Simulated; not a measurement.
Al (fcc (Cu type)): measured values beside static-lattice DFT from the program (plane waves, PAW), each functional on its own relaxed cell.

Basis and source of the measured values:
- a, V: static lattice; 0 K; static lattice: zero-point anharmonic expansion removed; as given in Daniel Mejia-Rodriguez, S. B. Trickey, Physical review. B. (2018), arXiv:1807.09216
- B₀: static lattice; 0 K; corrected for temperature and zero-point phonon effects; as given in H. Levämäki, M. P. J. Punkkinen, K. Kokko et al., Physical Review B (2014), arXiv:1402.3671
- C11, C12, C44: 0 K or low temperature; 0 K; low-temperature values given for 0 K; zero-point effects included; as given in Changle Li, Song Lu, Levente Vitos, Scripta Materialia (2021), arXiv:2102.01972

| quantity | measured | LDA | PBE | PBE+D3(BJ) | PBEsol | r²SCAN | r²SCAN+D4 |
|---|---|---|---|---|---|---|---|
| a (Å) | 4.018 | 3.983 | 4.040 | 3.982 | 4.014 | 3.991 | ? |
| V (Å³/atom) | 16.22 | 15.80 | 16.48 | 15.78 | 16.17 | 15.89 | ? |
| B₀ (GPa) | 80.8 | 83.0 | 77.8 | 85.5 | 82.5 | – | ? |
| C11 (GPa) | 114 | 122 | 114 | 129 | 119 | – | ? |
| C12 (GPa) | 61.9 | 65.1 | 59.9 | 65.9 | 64.1 | – | ? |
| C44 (GPa) | 31.6 | 36.1 | 37.2 | 41.2 | 36.7 | – | ? |

Question: What belongs in the gaps?

Answer: 
- a (Å), r²SCAN+D4: 3.975
- V (Å³/atom), r²SCAN+D4: 15.70
- B₀ (GPa), r²SCAN+D4: 95.2
- C11 (GPa), r²SCAN+D4: 148
- C12 (GPa), r²SCAN+D4: 70.2
- C44 (GPa), r²SCAN+D4: 48.9

Errors where the measurement is reduced to the static lattice: a: LDA -0.9 %, PBE 0.5 %, PBE+D3(BJ) -0.9 %, PBEsol -0.1 %, r²SCAN -0.7 %, r²SCAN+D4 -1.1 %; V: LDA -2.6 %, PBE 1.6 %, PBE+D3(BJ) -2.7 %, PBEsol -0.3 %, r²SCAN -2.0 %, r²SCAN+D4 -3.2 %; B₀: LDA 2.8 %, PBE -3.7 %, PBE+D3(BJ) 5.9 %, PBEsol 2.1 %, r²SCAN+D4 17.8 %.

Where the basis is not the static lattice, differences also hold thermal and zero-point effects, which the calculations leave out.

All cells were relaxed under the symmetry of their starts (and spin orders); stability against distortions was not tested throughout.

Potentials: the earlier of the program's two PAW sets. The files were generated under PBE; for other functionals the program regenerates the frozen cores, and for LDA and PBEsol the local potential too.

The program is a plane-wave DFT code.
